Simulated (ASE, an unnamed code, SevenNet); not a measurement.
How well does each level of theory give the elastic constant C44 of fcc Al?

Reference value: 31.6 GPa (measured, 0 K, low-temperature values given for 0 K; zero-point effects included; as tabulated in Li et al. (2021), arXiv:2102.01972).

Question: Put these levels in order of the elastic constant C44 that they give for fcc Al, smallest first: EMT (ASE), LDA (unnamed code), PBE (unnamed code), SevenNet-0, r²SCAN (unnamed code).

Answer: SevenNet-0 (24.1 GPa), PBE (27.7 GPa), LDA (30.2 GPa), EMT (36.2 GPa), r²SCAN (40.4 GPa)

Unless a cell is named, each level is at its own relaxed cell (EMT 15.93, SevenNet-0 16.46, LDA 15.79, PBE 16.48, r²SCAN 15.90 Å³/atom).

Differences against the reference: EMT +14.6 %, SevenNet-0 -24 %, LDA -4.4 %, PBE -12.3 %, r²SCAN +28 %.

The reference isn't brought to a static lattice, while the calculations are for one, so the differences are not the levels' errors alone.  Each level is taken at its own relaxed cell. Cutoffs differ between the levels. The unnamed code's density-functional and Hartree–Fock values are scalar-relativistic unless marked +SOC, with PAW data made under PBE.

Empirical potentials (EMT) are fitted to chosen data: where that held the value shown, agreement is built in, and what lay outside the fit can be far off. Machine-learned potentials (SevenNet-0) are trained on DFT data: a solid inside that data is no test of them.

Differences are worked out from the printed values.
